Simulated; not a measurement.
In PBE in a plane-wave PAW code, LaAlO3 in the trigonal phase (R-3c; La on 6a, Al on 6b, O on 18e) relaxes to a = 5.413 Å, c = 13.193 Å. Al has 6 nearest neighbours from 1.92 Å (octahedral). Its formation energy from the elements is -3.26 eV/atom, with no fitted shifts.

It is gapped at this level: 4.02 eV (indirect). The valence maximum lies at F and the conduction minimum at Γ. HSE06 on the same cell gives 5.52 eV. Gap from PBE with spin–orbit coupling: 4.02 eV. The hole mass is 1.1, 1.4, 6.1 mₑ (principal values).

An equation-of-state fit gives a bulk modulus of 180 GPa. Perturbation theory gives ε∞ = 4.75 (xx = yy), 4.66 (zz). Letting the ions move raises it to ε0 = 27.5 (xx = yy), 34.4 (zz). Born charges are La +4.41, Al +2.97, O -2.46 e. The phonon dispersion is stable (no imaginary branch). Without the LO–TO term the highest mode at Γ lies at 725 cm⁻¹. Bader charges are La +2.08, Al +2.55, O -1.54 e.

Measured, for comparison: a (Å) 5.360 [0 K or low temperature; 4 K; as given in arXiv:2109.13345] against 5.413; c (Å) 13.086 [0 K or low temperature; 4 K; as given in arXiv:2109.13345] against 13.193; ε∞ 4.00 [temperature not stated; as given in Jiangang He, Cesare Franchini, Journal of Physics Condensed Matter (2017), arXiv:1706.08159] against 4.72. The calculation is for a static lattice.

The cell was relaxed with PBE under the symmetry of its start. The references are the lowest solids computed at this level, not always the standard phases (solids in place of the gases). Scalar-relativistic: spin–orbit coupling is off unless named, which matters more the heavier the elements.

Potentials: the later of the program's two PAW sets.
